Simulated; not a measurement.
# AlB− (quartet): from Hartree-Fock to the top rungs at distance B1–Al2 = 2.278 Å, aug-cc-pVDZ

Aim: climb from Hartree-Fock through coupled cluster and multireference methods for AlB− (quartet) at one geometry and basis, and see what each rung misses.

Program: an electronic-structure code, Gaussian basis. Level of theory: aug-cc-pVDZ, core rule «outside noble gas», up to 6 orbitals frozen. These are calculated values, not measurements.

To be run: UHF; CCSD(T) on ROHF; CCSD(T) on UHF; BCCD(T) on ROHF; CISD; CCSDT(Q) on ROHF; CCSDT(Q) on UHF; CASSCF and MRCISD+Q, 5 electrons in 5 orbitals; CASSCF and NEVPT2, 5 electrons in 5 orbitals; CASSCF and MRCISD+Q, 7 electrons in 8 orbitals; CASSCF and NEVPT2, 7 electrons in 8 orbitals.

20 further runs of the same task are left out: 2 for a mislabelled method, 16 that didn't finish, 2 set aside as unsound or not needed.

## 1. What is computed

The geometry derives from a PBE0/def2-TZVPD stationary point (not a proven minimum). One bond is set to the value named and the two fragments are kept rigid.

2 atoms, charge -1, spin multiplicity 4.

Atoms are counted from 1 here; the program's logs count them from 0.

Bond lengths: B1–Al2 2.278 Å.

In the tables R marks a restricted open-shell determinant and U an unrestricted one; 'pair' is the active space of 5 electrons in 5 orbitals; 'valence' is the active space of 7 electrons in 8 orbitals; energies count from the table's Hartree-Fock row.

## 2. UHF

in.yaml

```yaml
crystal:
  periodic: [false, false, false]
  atoms:
    - {symbol: B, position_ang: [0.000000, 0.000000, 0.000000]}
    - {symbol: Al, position_ang: [0.000000, 0.000000, 2.278000]}
basis:
  gaussian: {orbitals: aug-cc-pVDZ}
total_charge: -1
magnetization: {spin_polarized: true, initial_magnetization: 3}
hamiltonian: {xc: hf}
output: {orbitals: {seedname: orbitals}}
```

The run is started by

```console
> dft run in.yaml --threads 1 --pin off --events-out ev --progress --plain --max-ram 2393MiB
```

The log of the run:

```text
Functional definition: HF
  name "HF"
  cite "Fock, Z. Phys. 61, 126 (1930) doi:10.1007/BF01340294"
  parent pbe
  exchange = exact_x
  correlation = 0
503 factors; integrals over basis functions are off by at most 4.8e-4 eV
mean field evaluation 1: about -7249.9728 eV, gradient 6.5e0 eV
mean field evaluation 2: about -7249.9806 eV, gradient 6.5e0 eV
mean field evaluation 4: about -7251.0356 eV, gradient 1.7e0 eV
mean field evaluation 8: about -7251.1926 eV, gradient 4.0e-1 eV
mean field evaluation 16: about -7251.2152 eV, gradient 2.2e-5 eV
mean field evaluation 32: about -7251.2127 eV, gradient 8.1e-2 eV
mean field evaluation 64: about -7251.2113 eV, gradient 1.2e-1 eV
mean field evaluation 96: about -7250.8094 eV, gradient 4.0e0 eV
mean field evaluation 128: about -7241.0382 eV, gradient 1.4e1 eV
mean field evaluation 160: about -7250.5934 eV, gradient 1.7e0 eV
mean field evaluation 192: about -7239.7405 eV, gradient 1.2e1 eV
mean field evaluation 224: about -7251.2152 eV, gradient 5.7e-6 eV
mean field -7251.21516365 eV, -266.4772422139 hartree, gradient 5.7e-6 eV, S^2 3.759760; 3 other end points of the search recorded, 0 dependent functions left out
reference -7251.21516365 eV, -266.4772422139 hartree; 11, 8 occupied and 39, 42 virtual orbitals, 503 factors
Total energy: -7251.21516365 eV, -266.4772422139 hartree
```

Run time: 1.3 s. Hardware: 1 thread of Arm Neoverse V1, shared host.

From the report: ⟨S²⟩ of the determinant 3.760 (pure quartet: 3.75).

## 3. CCSD(T) on ROHF

Changes to in.yaml since step 2:

```diff
@@ -8,4 +8,3 @@
 total_charge: -1
-magnetization: {spin_polarized: true, initial_magnetization: 3}
-hamiltonian: {xc: hf}
-output: {orbitals: {seedname: orbitals}}
+magnetization: {spin_polarized: false, initial_magnetization: 3}
+correlation: {method: ccsd_t, electrons: outside_noble_gas}
```

Launched as before.

The log of the run, cut to the lines that bear on the results:

```text
Functional definition: HF
  name "HF"
  cite "Fock, Z. Phys. 61, 126 (1930) doi:10.1007/BF01340294"
  parent pbe
[...]
503 factors; integrals over basis functions are off by at most 4.8e-4 eV
[...]
mean field -7251.17171072 eV, -266.4756453481 hartree, gradient 1.8e-6 eV, S^2 3.750000; 25 other end points of the search recorded, 0 dependent functions left out
[...]
determinant -7251.17171072 eV, -266.4756453481 hartree, with singles and doubles -7255.09229475 eV, -266.6197241539 hartree
determinant -7249.86906488 eV, -266.4277739966 hartree, with singles and doubles -7253.44882992 eV, -266.5593279354 hartree
determinant -7249.46459886 eV, -266.4129101445 hartree, with singles and doubles -7252.92250542 eV, -266.5399858668 hartree
determinant -7249.34421681 eV, -266.4084861858 hartree, with singles and doubles -7253.28698134 eV, -266.5533801097 hartree
[...]
determinant -7248.33508176 eV, -266.3714011568 hartree, with singles and doubles -7251.67687887 eV, -266.4942099353 hartree
determinant -7248.20598357 eV, -266.3666568856 hartree, with singles and doubles -7252.15060023 eV, -266.5116188742 hartree
determinant -7247.67430727 eV, -266.3471181423 hartree, with singles and doubles -7252.28466086 eV, -266.5165455116 hartree
6 core orbitals not correlated: weight in the atoms' cores, before any rotation towards them, 1.000 or more for the frozen orbitals, at most 0.000 for the correlated occupied ones
reference -7251.17171072 eV, -266.4756453481 hartree; 5, 2 occupied and 39, 42 virtual orbitals, 503 factors
second order -3.08354607 eV of doubles, -0.02463801 eV of singles
cycle   1  -3.92053981 eV  change    4.4e-5 eV  update   2.9e-3
[...]
cycle   9  -3.92315821 eV  change   -1.0e-7 eV  update   4.1e-6
perturbative correction -0.25172478 eV, -0.0092507152 hartree
Total energy: -7255.34659371 eV, -266.6290694683 hartree
```

Run time: 10 s. Hardware: 1 thread of Arm Neoverse V1, shared host.

From the report: correlation -4.1749 eV; T1 0.053; largest double amplitude 0.07.

## 4. CCSD(T) on UHF

Changes to in.yaml since step 3:

```diff
@@ -8,3 +8,3 @@
 total_charge: -1
-magnetization: {spin_polarized: false, initial_magnetization: 3}
+magnetization: {spin_polarized: true, initial_magnetization: 3}
 correlation: {method: ccsd_t, electrons: outside_noble_gas}
```

The command is unchanged.

The log of the run, cut to the lines that bear on the results:

```text
Functional definition: HF
  name "HF"
  cite "Fock, Z. Phys. 61, 126 (1930) doi:10.1007/BF01340294"
  parent pbe
[...]
503 factors; integrals over basis functions are off by at most 4.8e-4 eV
[...]
mean field -7251.21516365 eV, -266.4772422139 hartree, gradient 3.5e-6 eV, S^2 3.759760; 17 other end points of the search recorded, 0 dependent functions left out
determinant -7251.21516365 eV, -266.4772422139 hartree, with singles and doubles -7255.09469855 eV, -266.6198124918 hartree
determinant -7250.02571382 eV, -266.4335307391 hartree, with singles and doubles -7253.45710762 eV, -266.5596321351 hartree
determinant -7249.71285810 eV, -266.4220335033 hartree, with singles and doubles -7253.21669651 eV, -266.5507971899 hartree
determinant -7249.56589879 eV, -266.4166328482 hartree, with singles and doubles -7252.94615041 eV, -266.5408548041 hartree
[...]
determinant -7248.59738309 eV, -266.3810405528 hartree, with singles and doubles -7252.12209657 eV, -266.5105713842 hartree
determinant -7248.57612123 eV, -266.3802591937 hartree, with singles and doubles -7252.53655155 eV, -266.5258023237 hartree
determinant -7248.25986983 eV, -266.3686371694 hartree, with singles and doubles -7252.08239856 eV, -266.5091125089 hartree
6 core orbitals not correlated: weight in the atoms' cores, before any rotation towards them, 1.000 or more for the frozen orbitals, at most 0.000 for the correlated occupied ones
reference -7251.21516365 eV, -266.4772422139 hartree; 5, 2 occupied and 39, 42 virtual orbitals, 503 factors
second order -3.05098084 eV of doubles, -0.00000000 eV of singles
cycle   1  -3.87954628 eV  change   -1.1e-5 eV  update   2.8e-3
[...]
cycle   9  -3.88204641 eV  change    4.7e-7 eV  update   4.2e-6
perturbative correction -0.24932597 eV, -0.0091625605 hartree
Total energy: -7255.34653603 eV, -266.6290673485 hartree
```

Run time: 6.5 s. Hardware: 1 thread of Arm Neoverse V1, shared host.

From the report: ⟨S²⟩ of the determinant 3.760 (pure quartet: 3.75); correlation -4.1314 eV; T1 0.048; largest double amplitude 0.07.

## 5. BCCD(T) on ROHF

Changes to in.yaml since step 4:

```diff
@@ -8,3 +8,3 @@
 total_charge: -1
-magnetization: {spin_polarized: true, initial_magnetization: 3}
-correlation: {method: ccsd_t, electrons: outside_noble_gas}
+magnetization: {spin_polarized: false, initial_magnetization: 3}
+correlation: {method: bccd_t, electrons: outside_noble_gas}
```

The command is unchanged.

The log of the run, cut to the lines that bear on the results:

```text
Functional definition: HF
  name "HF"
  cite "Fock, Z. Phys. 61, 126 (1930) doi:10.1007/BF01340294"
  parent pbe
[...]
503 factors; integrals over basis functions are off by at most 4.8e-4 eV
[...]
mean field -7251.17171072 eV, -266.4756453481 hartree, gradient 1.8e-6 eV, S^2 3.750000; 25 other end points of the search recorded, 0 dependent functions left out
[...]
determinant -7251.17171072 eV, -266.4756453481 hartree, with singles and doubles -7255.09229475 eV, -266.6197241539 hartree
determinant -7249.86906488 eV, -266.4277739966 hartree, with singles and doubles -7253.44882992 eV, -266.5593279354 hartree
determinant -7249.46459886 eV, -266.4129101445 hartree, with singles and doubles -7252.92250542 eV, -266.5399858668 hartree
determinant -7249.34421681 eV, -266.4084861858 hartree, with singles and doubles -7253.28698134 eV, -266.5533801097 hartree
[...]
determinant -7248.33508176 eV, -266.3714011568 hartree, with singles and doubles -7251.67687887 eV, -266.4942099353 hartree
determinant -7248.20598357 eV, -266.3666568856 hartree, with singles and doubles -7252.15060023 eV, -266.5116188742 hartree
determinant -7247.67430727 eV, -266.3471181423 hartree, with singles and doubles -7252.28466086 eV, -266.5165455116 hartree
6 core orbitals not correlated: weight in the atoms' cores, before any rotation towards them, 1.000 or more for the frozen orbitals, at most 0.000 for the correlated occupied ones
reference -7251.17171072 eV, -266.4756453481 hartree; 5, 2 occupied and 39, 42 virtual orbitals, 503 factors
second order -3.08354607 eV of doubles, -0.02463801 eV of singles
cycle   1  -3.91636122 eV  change    4.2e-3 eV  update   1.7e-2
[...]
cycle  11  -3.90971439 eV  change    2.3e-6 eV  update   8.2e-6
perturbative correction -0.26809051 eV, -0.0098521445 hartree
Total energy: -7255.34951561 eV, -266.6291768462 hartree
```

Run time: 12 s. Hardware: 1 thread of Arm Neoverse V1, shared host.

From the report: correlation -4.1778 eV; largest double amplitude 0.07.

## 6. CISD

Changes to in.yaml since step 5:

```diff
@@ -9,2 +9,2 @@
 magnetization: {spin_polarized: false, initial_magnetization: 3}
-correlation: {method: bccd_t, electrons: outside_noble_gas}
+correlation: {active_space: {ras: {orbitals: [2, 3, 39], electrons: 7, max_holes: 2, max_particles: 2}, fixed_orbitals: true}}
```

Launched as before.

The log of the run, cut to the lines that bear on the results:

```text
Functional definition: HF
  name "HF"
  cite "Fock, Z. Phys. 61, 126 (1930) doi:10.1007/BF01340294"
  parent pbe
[...]
503 factors; integrals over basis functions are off by at most 4.8e-4 eV
[...]
mean field -7251.17171072 eV, -266.4756453481 hartree, gradient 1.8e-6 eV, S^2 3.750000; 14 other end points of the search recorded, 0 dependent functions left out
reference -7251.17171072 eV, -266.4756453481 hartree; 11, 8 occupied and 39, 42 virtual orbitals, 503 factors
state -7254.89140759 eV, -266.6123416867 hartree
Total energy: -7254.89140759 eV, -266.6123416867 hartree
```

It took 7 s on 1 thread of Arm Neoverse V1, shared host.

From the report: 22,257 determinants.

## 7. CCSDT(Q) on ROHF

Changes to in.yaml since step 6:

```diff
@@ -9,2 +9,2 @@
 magnetization: {spin_polarized: false, initial_magnetization: 3}
-correlation: {active_space: {ras: {orbitals: [2, 3, 39], electrons: 7, max_holes: 2, max_particles: 2}, fixed_orbitals: true}}
+correlation: {method: ccsdt_q, electrons: outside_noble_gas}
```

The command is unchanged.

The log of the run, cut to the lines that bear on the results:

```text
Functional definition: HF
  name "HF"
  cite "Fock, Z. Phys. 61, 126 (1930) doi:10.1007/BF01340294"
  parent pbe
[...]
837 factors; integrals over basis functions are off by at most 2.0e-7 eV
[...]
mean field -7251.17171731 eV, -266.4756455904 hartree, gradient 1.8e-6 eV, S^2 3.750000; 27 other end points of the search recorded, 0 dependent functions left out
[...]
determinant -7251.17171731 eV, -266.4756455904 hartree, with singles and doubles -7255.09229980 eV, -266.6197243394 hartree
determinant -7249.86907093 eV, -266.4277742188 hartree, with singles and doubles -7253.44883489 eV, -266.5593281178 hartree
determinant -7249.46460496 eV, -266.4129103685 hartree, with singles and doubles -7252.92271337 eV, -266.5399935089 hartree
determinant -7249.34422296 eV, -266.4084864116 hartree, with singles and doubles -7253.28698589 eV, -266.5533802769 hartree
[...]
determinant -7248.33508850 eV, -266.3714014044 hartree, with singles and doubles -7251.67688557 eV, -266.4942101815 hartree
determinant -7248.20599019 eV, -266.3666571292 hartree, with singles and doubles -7252.15060553 eV, -266.5116190691 hartree
determinant -7247.67431394 eV, -266.3471183871 hartree, with singles and doubles -7252.28468033 eV, -266.5165462270 hartree
6 core orbitals not correlated: weight in the atoms' cores, before any rotation towards them, 1.000 or more for the frozen orbitals, at most 0.000 for the correlated occupied ones
reference -7251.17171731 eV, -266.4756455904 hartree; 5, 2 occupied and 39, 42 virtual orbitals, 837 factors
second order -3.08354488 eV of doubles, -0.02463799 eV of singles
cycle   1  -3.61914403 eV  change   -5.1e-1 eV  update   1.1e-1
[...]
cycle  21  -4.23742801 eV  change   -5.8e-7 eV  update   4.3e-7
perturbative correction -0.02364291 eV, -0.0008688610 hartree
Total energy: -7255.43278823 eV, -266.6322370586 hartree
```

Run time: 36 s. Hardware: 1 thread of Arm Neoverse V1, shared host; peak memory 0.34 GiB.

From the report: correlation -4.2611 eV; T1 0.062; largest double amplitude 0.09.

(Continued in part 2 of 2.)
